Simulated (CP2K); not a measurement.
# CH4O (methanol) at PM3

Aim: the energy change on altering one bond length of CH4O (methanol) at PM3, from 2 runs. 

Program for the calculation: CP2K 2026.2.

1 further run of the same task is left out (it didn't finish).

**Measured values to compare with.**

From NIST CCCBDB, for the gas: dipole moment 1.7 D.

The runs below are set against these values where they give the same quantity.

## Step 1: The system as given

The species is CH4O (6 atoms), meant as a singlet with charge 0. As SMILES, `CO`. The shape is that of a PBE0-D4/def2-TZVP optimisation.

Bond lengths: C1–O2 1.409 Å, C1–H3 1.090 Å, C1–H4 1.097 Å, C1–H5 1.097 Å, O2–H6 0.959 Å. Angles: C1–O2–H6 108.5°, O2–C1–H3 107.0°, O2–C1–H4 112.4°, O2–C1–H5 112.4°, H3–C1–H4 108.1°, H3–C1–H5 108.1°, H4–C1–H5 108.6°.

## Step 2: The energy at PM3

qs.inp

```
&GLOBAL
 PROJECT qs
 RUN_TYPE ENERGY
 PRINT_LEVEL MEDIUM
&END GLOBAL

&FORCE_EVAL
 METHOD QUICKSTEP
 &DFT
  CHARGE 0
  MULTIPLICITY 1
  &QS
   METHOD PM3
   EPS_DEFAULT 1.0E-10
   &SE
    &COULOMB
     CUTOFF [angstrom] 50
     RC_RANGE [angstrom] 0
    &END COULOMB
    &EXCHANGE
     CUTOFF [angstrom] 50
     RC_RANGE [angstrom] 0
    &END EXCHANGE
   &END SE
  &END QS
  &POISSON
   PERIODIC NONE
   POISSON_SOLVER ANALYTIC
  &END POISSON
  &SCF
   SCF_GUESS ATOMIC
   EPS_SCF 1.0E-07
   MAX_SCF 80
   ADDED_MOS 2
   &DIAGONALIZATION
    ALGORITHM STANDARD
   &END DIAGONALIZATION
   &MIXING
    METHOD DIRECT_P_MIXING
    ALPHA 0.4
   &END MIXING
  &END SCF
  # extra output
  &PRINT
   &MOMENTS
    PERIODIC F
    REFERENCE COM
    MAX_MOMENT 1
   &END MOMENTS
   &MO ON
    ENERGIES T
    OCCUPATION_NUMBERS T
    NDIGITS 6
    &EACH
     QS_SCF 0
    &END EACH
    ADD_LAST NUMERIC
   &END MO
   &HIRSHFELD OFF
   &END HIRSHFELD
  &END PRINT
 &END DFT
 # structure
 &SUBSYS
  # vacuum box
  &CELL
   ABC [angstrom] 17.7 18 18.2
   PERIODIC NONE
  &END CELL
  &COORD
   C     -0.088400    -0.207400    -0.275700
   O     -0.165000     0.316500     1.030100
   H     -0.864700    -0.968400    -0.360900
   H      0.878800    -0.683600    -0.479200
   H     -0.272700     0.554400    -1.043400
   H      0.512100     0.988500     1.129100
  &END COORD
  &TOPOLOGY
   &CENTER_COORDINATES
   &END CENTER_COORDINATES
  &END TOPOLOGY
 &END SUBSYS
&END FORCE_EVAL
```

Started as:

```console
$ OMP_NUM_THREADS=1 cp2k.psmp qs.inp > qs.out
```

What it wrote:

```text
CP2K| version string:                                       CP2K version 2026.2
[...]
 GLOBAL| Method name                                                        CP2K
[...]
 GLOBAL| Run type                                                         ENERGY
[...]
                             - Atoms:                                          6
[...]
                             - Spherical basis functions:                     12
[...]
 Number of electrons:                                                         14
[...]
     1 P_Mix/Diag. 0.40E+00    0.0     0.76384732       -13.7994302784 -1.38E+01
[...]
    15 DIIS/Diag.  0.48E-07    0.0     0.00000005       -17.4238915038 -2.34E-13
  *** SCF run converged in    15 steps ***
  Core-core repulsion energy [eV]:                            569.90767493739736
  Core Hamiltonian energy [eV]:                              -745.81016219448202
  Two-electron integral energy [eV]:                         -596.45142545441820
  Electronic energy [eV]:                                   -1044.03587492169117
  Total energy [eV]:                                         -474.12819998429381
  Atomic reference energy [eV]:                               471.89604668639356
  Heat of formation [kcal/mol]:                               -51.47468197268925
[...]
 SE_DIPOLE| Moment [Debye]         -0.99251532      -0.44664028       1.03596845
 SE_DIPOLE| Derivative [a.u.]       0.00000000       0.00000000       0.00000000
 ENERGY| Total FORCE_EVAL ( QS ) energy [hartree]            -17.423891503778027
[...]
```

Run time: 0.3 s. Hardware: 1 thread of Arm Neoverse V1, shared host.

## Step 3: The distorted shape at the same level

gas.inp

```
&GLOBAL
   PROJECT gas
   RUN_TYPE ENERGY
   PRINT_LEVEL MEDIUM
&END GLOBAL

&FORCE_EVAL
   METHOD Quickstep
   &DFT
      CHARGE 0
      MULTIPLICITY 1
      # Quickstep
      &QS
         METHOD PM3
         EPS_DEFAULT 1.0E-10
         &SE
            &COULOMB
               CUTOFF [angstrom] 50
               RC_RANGE [angstrom] 0
            &END COULOMB
            &EXCHANGE
               CUTOFF [angstrom] 50
               RC_RANGE [angstrom] 0
            &END EXCHANGE
         &END SE
      &END QS
      # cluster boundary conditions
      &POISSON
         PERIODIC NONE
         POISSON_SOLVER ANALYTIC
      &END POISSON
      &SCF
         SCF_GUESS ATOMIC
         EPS_SCF 1.0E-07
         MAX_SCF 80
         ADDED_MOS 2
         &DIAGONALIZATION
            ALGORITHM STANDARD
         &END DIAGONALIZATION
         &MIXING
            METHOD DIRECT_P_MIXING
            ALPHA 0.4
         &END MIXING
      &END SCF
      &PRINT
         &MOMENTS
            PERIODIC F
            REFERENCE COM
            MAX_MOMENT 1
         &END MOMENTS
         &MO ON
            ENERGIES T
            OCCUPATION_NUMBERS T
            NDIGITS 6
            &EACH
               QS_SCF 0
            &END EACH
            ADD_LAST NUMERIC
         &END MO
         &HIRSHFELD OFF
         &END HIRSHFELD
      &END PRINT
   &END DFT
   # atoms, cell and kinds
   &SUBSYS
      &CELL
         ABC [angstrom] 17.7 18.2 18.2
         PERIODIC NONE
      &END CELL
      &COORD
         C     -0.291520    -0.408990    -0.305399
         O     -0.368120     0.114910     1.000401
         H     -1.067820    -1.169990    -0.390599
         H      0.675680    -0.885190    -0.508899
         H     -0.475820     0.352810    -1.073099
         H      0.512100     0.988500     1.129100
      &END COORD
      &TOPOLOGY
         &CENTER_COORDINATES
         &END CENTER_COORDINATES
      &END TOPOLOGY
   &END SUBSYS
&END FORCE_EVAL
```

Started as:

```console
$ OMP_NUM_THREADS=1 cp2k.psmp -i gas.inp -o gas.out
```

What it wrote:

```text
CP2K| version string:                                       CP2K version 2026.2
[...]
 GLOBAL| Method name                                                        CP2K
[...]
 GLOBAL| Run type                                                         ENERGY
[...]
                             - Atoms:                                          6
[...]
                             - Spherical basis functions:                     12
[...]
 Number of electrons:                                                         14
[...]
     1 P_Mix/Diag. 0.40E+00    0.0     0.76317081       -13.9151424829 -1.39E+01
[...]
    17 DIIS/Diag.  0.83E-07    0.0     0.00000004       -17.3762833278 -8.88E-14
  *** SCF run converged in    17 steps ***
  Core-core repulsion energy [eV]:                            554.85456011712074
  Core Hamiltonian energy [eV]:                              -741.80886414353108
  Two-electron integral energy [eV]:                         -571.75682321121258
  Electronic energy [eV]:                                   -1027.68727574913737
  Total energy [eV]:                                         -472.83271563201669
  Atomic reference energy [eV]:                               471.89604668639356
  Heat of formation [kcal/mol]:                               -21.60010073456907
[...]
 SE_DIPOLE| Moment [Debye]         -1.04925307      -0.50215116       1.02919787
 SE_DIPOLE| Derivative [a.u.]       0.00000000       0.00000000       0.00000000
 ENERGY| Total FORCE_EVAL ( QS ) energy [hartree]            -17.376283327762202
[...]
```

Wall time 0.28 s (1 thread of Arm Neoverse V1, shared host).

## Step 4: Summary of results

Level: PM3.

| quantity | value |
| --- | --- |
| first shape: total energy | -17.42389 Eh |
| first shape: dipole moment | 1.50 D |
| first shape: HOMO energy | -11.17 eV |
| first shape: LUMO energy | 3.42 eV |
| first shape: HOMO–LUMO gap | 14.59 eV |
| first shape: heat of formation | -51.5 kcal/mol |
| distorted shape: total energy | -17.37628 Eh |
| distorted shape: dipole moment | 1.55 D |
| distorted shape: HOMO energy | -11.06 eV |
| distorted shape: LUMO energy | 1.95 eV |
| distorted shape: HOMO–LUMO gap | 13.01 eV |
| distorted shape: heat of formation | -21.6 kcal/mol |
| energy change with the O2–H6 bond stretched from 0.959 to 1.247 Å | 1.295 eV |

With the O2–H6 bond stretched from 0.959 to 1.247 Å the energy rises by 1.30 eV (125 kJ/mol). The first shape isn't relaxed at this level, so the change isn't measured from a minimum. The measured dipole moment is 1.70 D (NIST CCCBDB); the computed value is 0.20 D (12 %) too low.
